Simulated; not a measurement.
**N₂H₃ (doublet): PBE, BLYP, r2SCAN, B97M-V, PBE0, B3LYP, wB97M-V, B2PLYP over vertical spin and charge gaps, def2-QZVPP**

How well do these functionals follow the top wave-function level for N₂H₃ (doublet) over vertical spin and charge gaps?

Method: def2-QZVPP, all electrons in the functionals, frozen cores in the correlation of double hybrids and RPA; program: unnamed code, Gaussian basis.

The runs, in order: PBE, BLYP, r2SCAN, B97M-V, PBE0, B3LYP, wB97M-V, B2PLYP, at charge 0, doublet; charge 0, quartet; charge 1, singlet; charge 1, triplet.

2 further runs of the same task are left out: 2 set aside as unsound or not needed.

## Step 1: The geometry

The geometry is a PBE0/def2-TZVP stationary point (not a proven minimum).

5 atoms, charge 0, spin multiplicity 2.

Atoms are counted from 1 here; the program's logs count them from 0.

Bond lengths: N1–N2 1.338 Å, N1–H3 1.012 Å, N1–H4 1.007 Å, N2–H5 1.021 Å. Angles: N2–N1–H3 120.9°, N2–N1–H4 113.9°, H3–N1–H4 114.6°, N1–N2–H5 106.1°.

No dispersion term is added; B97M-V, wB97M-V hold VV10 nonlocal correlation. B3LYP takes the VWN-RPA correlation.

The geometry shown and the zero of energy belong to the point charge 0, doublet. The yardstick, UCCSD(T), and other wave-function levels (R restricted, U unrestricted, valence and pair active spaces) come from earlier runs.

## Step 2: PBE, charge 0, doublet

in.yaml

```yaml
crystal:
  periodic: [false, false, false]
  atoms:
    - {symbol: N, position_ang: [-0.060277, -0.053084, 0.622021]}
    - {symbol: N, position_ang: [0.034117, 0.122863, -0.700923]}
    - {symbol: H, position_ang: [0.213328, -0.927712, 1.050447]}
    - {symbol: H, position_ang: [0.166554, 0.767486, 1.160673]}
    - {symbol: H, position_ang: [-0.016346, -0.809450, -1.114669]}
basis:
  gaussian: {orbitals: "def2-QZVPP.json"}
magnetization: {spin_polarized: true, initial_magnetization: 1}
hamiltonian: {xc: {name: PBE}}
output: {orbitals: {seedname: orbitals}}
```

Started as:

```bash
$ dft run in.yaml --threads 1 --pin off --events-out ev --progress --plain --max-ram 2393MiB
```

The log of the run (excerpt; [...] marks lines left out):

```text
Functional definition: PBE
  name "PBE"
  cite "Perdew, Burke & Ernzerhof, Phys. Rev. Lett. 77, 3865 (1996) doi:10.1103/PhysRevLett.77.3865"
  parent pbe
[...]
540 factors; their error is unknown
[...]
mean field -3024.77587028 eV, -111.1584629659 hartree, gradient 1.2e-5 eV, S^2 0.752692; 0 other end points of the search recorded, 0 dependent functions left out
reference -3024.77590202 eV, -111.1584641324 hartree; 9, 8 occupied and 195, 196 virtual orbitals, 540 factors
Total energy: -3024.77590202 eV, -111.1584641324 hartree
```

Wall time 6 s (1 thread of Arm Neoverse N1, shared host); peak memory 0.27 GiB.

From the report: ⟨S²⟩ of the determinant 0.753 (pure doublet: 0.75).

## Step 3: PBE, charge 0, quartet

Changes to in.yaml since step 2:

```diff
@@ -10,3 +10,3 @@
   gaussian: {orbitals: "def2-QZVPP.json"}
-magnetization: {spin_polarized: true, initial_magnetization: 1}
+magnetization: {spin_polarized: true, initial_magnetization: 3}
 hamiltonian: {xc: {name: PBE}}
```

Same command.

The log of the run (excerpt; [...] marks lines left out):

```text
Functional definition: PBE
  name "PBE"
  cite "Perdew, Burke & Ernzerhof, Phys. Rev. Lett. 77, 3865 (1996) doi:10.1103/PhysRevLett.77.3865"
  parent pbe
[...]
540 factors; their error is unknown
[...]
mean field -3018.16833887 eV, -110.9156406655 hartree, gradient 8.6e-6 eV, S^2 3.754062; 5 other end points of the search recorded, 0 dependent functions left out
reference -3018.16837715 eV, -110.9156420722 hartree; 10, 7 occupied and 194, 197 virtual orbitals, 540 factors
Total energy: -3018.16837715 eV, -110.9156420722 hartree
```

Run time: 13 s. Hardware: 1 thread of Arm Neoverse N1, shared host; peak memory 0.34 GiB.

From the report: ⟨S²⟩ of the determinant 3.754 (pure quartet: 3.75).

From charge 0, doublet: +637.5 kJ/mol.

## Step 4: PBE, charge 1, singlet

Changes to in.yaml since step 3:

```diff
@@ -10,3 +10,4 @@
   gaussian: {orbitals: "def2-QZVPP.json"}
-magnetization: {spin_polarized: true, initial_magnetization: 3}
+total_charge: 1
+magnetization: {spin_polarized: true, initial_magnetization: 0}
 hamiltonian: {xc: {name: PBE}}
```

Same command.

The log of the run (excerpt; [...] marks lines left out):

```text
Functional definition: PBE
  name "PBE"
  cite "Perdew, Burke & Ernzerhof, Phys. Rev. Lett. 77, 3865 (1996) doi:10.1103/PhysRevLett.77.3865"
  parent pbe
[...]
540 factors; their error is unknown
[...]
mean field -3016.52910130 eV, -110.8553997960 hartree, gradient 1.6e-5 eV, S^2 0.000000; 1 other end points of the search recorded, 0 dependent functions left out
reference -3016.52912677 eV, -110.8554007320 hartree; 8, 8 occupied and 196, 196 virtual orbitals, 540 factors
Total energy: -3016.52912677 eV, -110.8554007320 hartree
```

Run time: 7 s. Hardware: 1 thread of Arm Neoverse N1, shared host; peak memory 0.27 GiB.

From the report: ⟨S²⟩ of the determinant 0.000 (pure singlet: 0.00).

From charge 0, doublet: +795.7 kJ/mol.

## Step 5: PBE, charge 1, triplet

Changes to in.yaml since step 4:

```diff
@@ -11,3 +11,3 @@
 total_charge: 1
-magnetization: {spin_polarized: true, initial_magnetization: 0}
+magnetization: {spin_polarized: true, initial_magnetization: 2}
 hamiltonian: {xc: {name: PBE}}
```

Same command.

The log of the run (excerpt; [...] marks lines left out):

```text
Functional definition: PBE
  name "PBE"
  cite "Perdew, Burke & Ernzerhof, Phys. Rev. Lett. 77, 3865 (1996) doi:10.1103/PhysRevLett.77.3865"
  parent pbe
[...]
540 factors; their error is unknown
[...]
mean field -3014.04293634 eV, -110.7640349189 hartree, gradient 2.7e-5 eV, S^2 2.004062; 1 other end points of the search recorded, 0 dependent functions left out
reference -3014.04296314 eV, -110.7640359037 hartree; 9, 7 occupied and 195, 197 virtual orbitals, 540 factors
Total energy: -3014.04296314 eV, -110.7640359037 hartree
```

It took 7.5 s on 1 thread of Arm Neoverse N1, shared host; peak memory 0.27 GiB.

From the report: ⟨S²⟩ of the determinant 2.004 (pure triplet: 2.00).

From charge 0, doublet: +1035.6 kJ/mol.

## Step 6: BLYP, charge 0, doublet

Changes to in.yaml since step 5:

```diff
@@ -10,5 +10,3 @@
   gaussian: {orbitals: "def2-QZVPP.json"}
-total_charge: 1
-magnetization: {spin_polarized: true, initial_magnetization: 2}
-hamiltonian: {xc: {name: PBE}}
-output: {orbitals: {seedname: orbitals}}
+magnetization: {spin_polarized: true, initial_magnetization: 1}
+hamiltonian: {xc: {name: BLYP}}
```

The command is unchanged.

The log of the run (excerpt; [...] marks lines left out):

```text
Functional definition: BLYP
  name "BLYP"
  cite "Becke, Phys. Rev. A 38, 3098 (1988) doi:10.1103/PhysRevA.38.3098"
  cite "Lee, Yang & Parr, Phys. Rev. B 37, 785 (1988) doi:10.1103/PhysRevB.37.785"
[...]
540 factors; their error is unknown
[...]
mean field -3027.50758880 eV, -111.2588517699 hartree, gradient 9.6e-6 eV, S^2 0.752878; 0 other end points of the search recorded, 0 dependent functions left out
reference -3027.50784368 eV, -111.2588611367 hartree; 9, 8 occupied and 195, 196 virtual orbitals, 540 factors
Total energy: -3027.50784368 eV, -111.2588611367 hartree
```

Run time: 7 s. Hardware: 1 thread of Arm Neoverse N1, shared host; peak memory 0.27 GiB.

From the report: ⟨S²⟩ of the determinant 0.753 (pure doublet: 0.75).

## Step 7: BLYP, charge 0, quartet

Changes to in.yaml since step 6:

```diff
@@ -10,3 +10,3 @@
   gaussian: {orbitals: "def2-QZVPP.json"}
-magnetization: {spin_polarized: true, initial_magnetization: 1}
+magnetization: {spin_polarized: true, initial_magnetization: 3}
 hamiltonian: {xc: {name: BLYP}}
```

Launched as before.

The log of the run (excerpt; [...] marks lines left out):

```text
Functional definition: BLYP
  name "BLYP"
  cite "Becke, Phys. Rev. A 38, 3098 (1988) doi:10.1103/PhysRevA.38.3098"
  cite "Lee, Yang & Parr, Phys. Rev. B 37, 785 (1988) doi:10.1103/PhysRevB.37.785"
[...]
540 factors; their error is unknown
[...]
mean field -3020.88034877 eV, -111.0153051912 hartree, gradient 3.8e-5 eV, S^2 3.754350; 5 other end points of the search recorded, 0 dependent functions left out
reference -3020.88063810 eV, -111.0153158238 hartree; 10, 7 occupied and 194, 197 virtual orbitals, 540 factors
Total energy: -3020.88063810 eV, -111.0153158238 hartree
```

Wall time 13 s (1 thread of Arm Neoverse N1, shared host); peak memory 0.34 GiB.

From the report: ⟨S²⟩ of the determinant 3.754 (pure quartet: 3.75).

From charge 0, doublet: +639.4 kJ/mol.

## Step 8: BLYP, charge 1, singlet

Changes to in.yaml since step 7:

```diff
@@ -10,3 +10,4 @@
   gaussian: {orbitals: "def2-QZVPP.json"}
-magnetization: {spin_polarized: true, initial_magnetization: 3}
+total_charge: 1
+magnetization: {spin_polarized: true, initial_magnetization: 0}
 hamiltonian: {xc: {name: BLYP}}
```

The command is unchanged.

The log of the run (excerpt; [...] marks lines left out):

```text
Functional definition: BLYP
  name "BLYP"
  cite "Becke, Phys. Rev. A 38, 3098 (1988) doi:10.1103/PhysRevA.38.3098"
  cite "Lee, Yang & Parr, Phys. Rev. B 37, 785 (1988) doi:10.1103/PhysRevB.37.785"
[...]
540 factors; their error is unknown
[...]
mean field -3019.35396558 eV, -110.9592116436 hartree, gradient 1.8e-5 eV, S^2 0.000000; 1 other end points of the search recorded, 0 dependent functions left out
reference -3019.35418197 eV, -110.9592195957 hartree; 8, 8 occupied and 196, 196 virtual orbitals, 540 factors
Total energy: -3019.35418197 eV, -110.9592195957 hartree
```

It took 8 s on 1 thread of Arm Neoverse N1, shared host; peak memory 0.27 GiB.

From the report: ⟨S²⟩ of the determinant 0.000 (pure singlet: 0.00).

From charge 0, doublet: +786.7 kJ/mol.

## Step 9: BLYP, charge 1, triplet

Changes to in.yaml since step 8:

```diff
@@ -11,3 +11,3 @@
 total_charge: 1
-magnetization: {spin_polarized: true, initial_magnetization: 0}
+magnetization: {spin_polarized: true, initial_magnetization: 2}
 hamiltonian: {xc: {name: BLYP}}
```

The command is unchanged.

The log of the run (excerpt; [...] marks lines left out):

```text
Functional definition: BLYP
  name "BLYP"
  cite "Becke, Phys. Rev. A 38, 3098 (1988) doi:10.1103/PhysRevA.38.3098"
  cite "Lee, Yang & Parr, Phys. Rev. B 37, 785 (1988) doi:10.1103/PhysRevB.37.785"
[...]
540 factors; their error is unknown
[...]
mean field -3016.80879284 eV, -110.8656782706 hartree, gradient 1.2e-5 eV, S^2 2.004046; 1 other end points of the search recorded, 0 dependent functions left out
reference -3016.80901679 eV, -110.8656865006 hartree; 9, 7 occupied and 195, 197 virtual orbitals, 540 factors
Total energy: -3016.80901679 eV, -110.8656865006 hartree
```

Run time: 7.5 s. Hardware: 1 thread of Arm Neoverse N1, shared host; peak memory 0.27 GiB.

From the report: ⟨S²⟩ of the determinant 2.004 (pure triplet: 2.00).

From charge 0, doublet: +1032.3 kJ/mol.

## Step 10: r2SCAN, charge 0, doublet

Changes to in.yaml since step 9:

```diff
@@ -10,4 +10,3 @@
   gaussian: {orbitals: "def2-QZVPP.json"}
-total_charge: 1
-magnetization: {spin_polarized: true, initial_magnetization: 2}
-hamiltonian: {xc: {name: BLYP}}
+magnetization: {spin_polarized: true, initial_magnetization: 1}
+hamiltonian: {xc: {name: r2SCAN}}
```

Same command.

The log of the run (excerpt; [...] marks lines left out):

```text
Functional definition: r2SCAN
  name "r2SCAN"
  cite "Furness, Kaplan, Ning, Perdew & Sun, J. Phys. Chem. Lett. 11, 8208 (2020) doi:10.1021/acs.jpclett.0c02405"
  cite "Furness, Kaplan, Ning, Perdew & Sun, J. Phys. Chem. Lett. 11, 9248 (2020) doi:10.1021/acs.jpclett.0c03077"
  parent r2scan
[...]
540 factors; their error is unknown
[...]
mean field -3026.58477169 eV, -111.2249388669 hartree, gradient 5.7e-5 eV, S^2 0.755904; 0 other end points of the search recorded, 0 dependent functions left out
reference -3026.58478243 eV, -111.2249392615 hartree; 9, 8 occupied and 195, 196 virtual orbitals, 540 factors
Total energy: -3026.58478243 eV, -111.2249392615 hartree
```

Run time: 10 s. Hardware: 1 thread of Arm Neoverse N1, shared host; peak memory 0.31 GiB.

From the report: ⟨S²⟩ of the determinant 0.756 (pure doublet: 0.75).

## Step 11: r2SCAN, charge 0, quartet

Changes to in.yaml since step 10:

```diff
@@ -10,3 +10,3 @@
   gaussian: {orbitals: "def2-QZVPP.json"}
-magnetization: {spin_polarized: true, initial_magnetization: 1}
+magnetization: {spin_polarized: true, initial_magnetization: 3}
 hamiltonian: {xc: {name: r2SCAN}}
```

Same command.

The log of the run (excerpt; [...] marks lines left out):

```text
Functional definition: r2SCAN
  name "r2SCAN"
  cite "Furness, Kaplan, Ning, Perdew & Sun, J. Phys. Chem. Lett. 11, 8208 (2020) doi:10.1021/acs.jpclett.0c02405"
  cite "Furness, Kaplan, Ning, Perdew & Sun, J. Phys. Chem. Lett. 11, 9248 (2020) doi:10.1021/acs.jpclett.0c03077"
  parent r2scan
[...]
540 factors; their error is unknown
[...]
mean field -3019.94243781 eV, -110.9808375990 hartree, gradient 4.3e-5 eV, S^2 3.759357; 5 other end points of the search recorded, 0 dependent functions left out
reference -3019.94245159 eV, -110.9808381055 hartree; 10, 7 occupied and 194, 197 virtual orbitals, 540 factors
Total energy: -3019.94245159 eV, -110.9808381055 hartree
```

Run time: 23 s. Hardware: 1 thread of Arm Neoverse N1, shared host; peak memory 0.31 GiB.

From the report: ⟨S²⟩ of the determinant 3.759 (pure quartet: 3.75).

From charge 0, doublet: +640.9 kJ/mol.

## Step 12: r2SCAN, charge 1, singlet

Changes to in.yaml since step 11:

```diff
@@ -10,3 +10,4 @@
   gaussian: {orbitals: "def2-QZVPP.json"}
-magnetization: {spin_polarized: true, initial_magnetization: 3}
+total_charge: 1
+magnetization: {spin_polarized: true, initial_magnetization: 0}
 hamiltonian: {xc: {name: r2SCAN}}
```

Same command.

The log of the run (excerpt; [...] marks lines left out):

```text
Functional definition: r2SCAN
  name "r2SCAN"
  cite "Furness, Kaplan, Ning, Perdew & Sun, J. Phys. Chem. Lett. 11, 8208 (2020) doi:10.1021/acs.jpclett.0c02405"
  cite "Furness, Kaplan, Ning, Perdew & Sun, J. Phys. Chem. Lett. 11, 9248 (2020) doi:10.1021/acs.jpclett.0c03077"
  parent r2scan
[...]
540 factors; their error is unknown
[...]
mean field -3018.14271920 eV, -110.9146991600 hartree, gradient 4.6e-6 eV, S^2 0.000000; 2 other end points of the search recorded, 0 dependent functions left out
reference -3018.14272749 eV, -110.9146994648 hartree; 8, 8 occupied and 196, 196 virtual orbitals, 540 factors
Total energy: -3018.14272749 eV, -110.9146994648 hartree
```

Wall time 17 s (1 thread of Arm Neoverse N1, shared host); peak memory 0.31 GiB.

From the report: ⟨S²⟩ of the determinant 0.000 (pure singlet: 0.00).

From charge 0, doublet: +814.5 kJ/mol.

## Step 13: r2SCAN, charge 1, triplet

Changes to in.yaml since step 12:

```diff
@@ -11,3 +11,3 @@
 total_charge: 1
-magnetization: {spin_polarized: true, initial_magnetization: 0}
+magnetization: {spin_polarized: true, initial_magnetization: 2}
 hamiltonian: {xc: {name: r2SCAN}}
```

The command is unchanged.

The log of the run (excerpt; [...] marks lines left out):

```text
Functional definition: r2SCAN
  name "r2SCAN"
  cite "Furness, Kaplan, Ning, Perdew & Sun, J. Phys. Chem. Lett. 11, 8208 (2020) doi:10.1021/acs.jpclett.0c02405"
  cite "Furness, Kaplan, Ning, Perdew & Sun, J. Phys. Chem. Lett. 11, 9248 (2020) doi:10.1021/acs.jpclett.0c03077"
  parent r2scan
[...]
540 factors; their error is unknown
[...]
mean field -3015.95889609 eV, -110.8344451411 hartree, gradient 2.7e-5 eV, S^2 2.008715; 2 other end points of the search recorded, 0 dependent functions left out
reference -3015.95890463 eV, -110.8344454549 hartree; 9, 7 occupied and 195, 197 virtual orbitals, 540 factors
Total energy: -3015.95890463 eV, -110.8344454549 hartree
```

Wall time 14 s (1 thread of Arm Neoverse N1, shared host); peak memory 0.31 GiB.

From the report: ⟨S²⟩ of the determinant 2.009 (pure triplet: 2.00).

From charge 0, doublet: +1025.2 kJ/mol.

(Part 1 of 3 ends here.)
